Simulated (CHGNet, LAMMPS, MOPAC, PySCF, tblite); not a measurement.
**Ladder of methods for the lattice parameter a of 3C-SiC**

Reference value: 4.346 Å (measured, static lattice: zero-point anharmonic expansion removed, our sources range from 4.341 to 4.348; as tabulated in Mejia-Rodriguez and Trickey (2018), arXiv:1807.09216).

```csv
level (code),value (Å),error (%)
Gao–Weber SiC.gw (LAMMPS),4.360,+0.32
Tersoff SiC_1994.tersoff (LAMMPS),4.280,-1.52
GFN1-xTB (tblite),4.484,+3.18
PM7 semi-empirical Hartree-Fock (MOPAC),4.482,+3.13
CHGNet 0.3.0,4.378,+0.74
PBE (PySCF),4.384 ± 0.02,+0.87
PBE0 (PySCF),4.340 ± 0.02,-0.14
Hartree–Fock (PySCF),4.364 ± 0.02,+0.41
MP2 (PySCF),4.347 ± 0.02,+0.02
```

Once the reference is moved by up to 0.12 % (a margin picked here for doubts on the reference and the settings) and values within 0.10 % count as equal, the nearest by central value can be MP2 (+0.02 %) or PBE0 (-0.14 %). The bars of ±0.02 Å are wider than these differences, so the order among MP2, PBE0, Hartree–Fock and Gao–Weber SiC.gw isn't settled. By the same margin the farthest can be GFN1-xTB (+3.18 %) or PM7 semi-empirical Hartree-Fock (MOPAC) (+3.13 %). Within 2 %: Gao–Weber SiC.gw, Tersoff SiC_1994.tersoff, CHGNet 0.3.0, PBE, PBE0, Hartree–Fock, MP2.

A ± on a computed value is a rough bar: the spread of its extrapolation, a floor set from checks against published values, or a statistical error. GFN1-xTB, PM7 semi-empirical Hartree-Fock (MOPAC): the method was fitted mainly to molecules. GFN1-xTB, PM7 semi-empirical Hartree-Fock (MOPAC): the run uses a supercell at the zone centre in place of a k mesh.

Empirical potentials (Gao–Weber SiC.gw, Tersoff SiC_1994.tersoff) are fitted to chosen data: where that held the value shown, agreement is built in, and what lay outside the fit can be far off. Machine-learned potentials (CHGNet 0.3.0) are trained on DFT data: a solid inside that data is no test of them.

Differences are worked out from the printed values.
